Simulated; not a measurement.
System: rock-salt NaBr. Method: r²SCANh (plane waves, PAW).

Run with plane-wave cutoff 520 eV, 8×8×8 k mesh, Fermi–Dirac smearing 0.01 eV, scalar-relativistic PAW data made under PBE.

The direct gap at Γ against volume; x = 100 ln(V/26.162 Å³). One gap is withheld.

| V (Å³/atom) | x | gap (eV) |
|---|---|---|
| 24.908 | -4.91 | ? |
| 25.563 | -2.32 | 5.707 |
| 26.162 | 0.00 | 5.626 |
| 26.874 | 2.69 | 5.536 |
| 27.529 | 5.09 | 5.459 |

**Question.** Fit a straight line to the rows shown, give the volume deformation potential and predict the withheld gap.

**Answer.** Means of the 4 rows: x̄ = 1.365, ȳ = 5.5820 eV. Σ(x − x̄)(y − ȳ) = -1.0398 and Σ(x − x̄)² = 31.074, so the slope is -0.0335 eV per unit of x, and the volume deformation potential dE_g/d ln V is 100 times this slope, as x = 100 ln V up to a constant. At x = -4.91: 5.5820 + (-0.0335) × (-4.91 − (1.365)) = 5.792 eV. The run gives 5.801 eV, 0.009 eV above the line, as the curve bends the same way over all rows.

Measured, for comparison: band gap 7.1 eV (temperature not stated, no zero-point or thermal correction; as tabulated in Aguado et al. (1998), arXiv:cond-mat/9809176).

Spin–orbit coupling is not included.

The program is a first-principles code.
